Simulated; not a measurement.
For rock-salt LiH, PBE-D3(BJ) (plane waves, PAW) gives:

- lattice constant a: 3.877 Å
- enthalpy of formation: -0.501 eV/atom

Q: What does r²SCAN (plane waves, PAW) give for the same quantities?

A: 
- lattice constant a: 4.005 Å (grows by 3.3 %)
- formation enthalpy: -0.468 eV/atom (moves by +0.033 eV/atom)

For comparison: lattice constant a 3.979 Å (measured, static lattice: zero-point anharmonic expansion removed; as tabulated in Mejia-Rodriguez and Trickey (2018), arXiv:1807.09216); formation enthalpy -0.470 eV/atom (measured, 298 K, copied from a table, unchecked, no zero-point or thermal correction; as tabulated in NASA TM-4513).

Changes are worked out from the printed values.

Unless a cell is named, each level is at its own relaxed cell (PBE-D3(BJ) 7.29, r²SCAN 8.03 Å³/atom).

The program's density-functional and Hartree–Fock values are scalar-relativistic unless marked +SOC, with PAW data made under PBE.

The program is an electronic-structure code.
